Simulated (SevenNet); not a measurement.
## Rock-salt ScN

Level of theory: the machine-learned potential SevenNet-l3i5 (trained on PBE and PBE+U data).

Cell (relaxed at this level):

```yaml
crystal:
  lattice:
    - [0.00000, 2.25530, 2.25530]
    - [2.25530, 0.00000, 2.25530]
    - [2.25530, 2.25530, 0.00000]
  atoms:
    - { symbol: Sc, position: [0.00000, 0.00000, 0.00000] }
    - { symbol: N, position: [0.50000, 0.50000, 0.50000] }
```

```
Quantity                   Result
------------------  -------------
lattice constant a        4.511 Å
volume per atom     11.47 Å³/atom
```

Measured, for comparison: lattice constant a 4.501 Å (room temperature, no zero-point or thermal correction, our sources range from 4.500 to 4.520; as tabulated in Ekuma et al. (2012), arXiv:1206.4277); equilibrium volume per atom 11.40 Å³/atom (room temperature, no zero-point or thermal correction; as tabulated in Ekuma et al. (2012), arXiv:1206.4277). Computed (rounded) less measured: lattice constant a +0.2 % (inside the range of the sources held), equilibrium volume per atom +0.6 %.

A machine-learned potential is trained on density-functional data: it inherits that level's misses and adds fitting errors of its own.
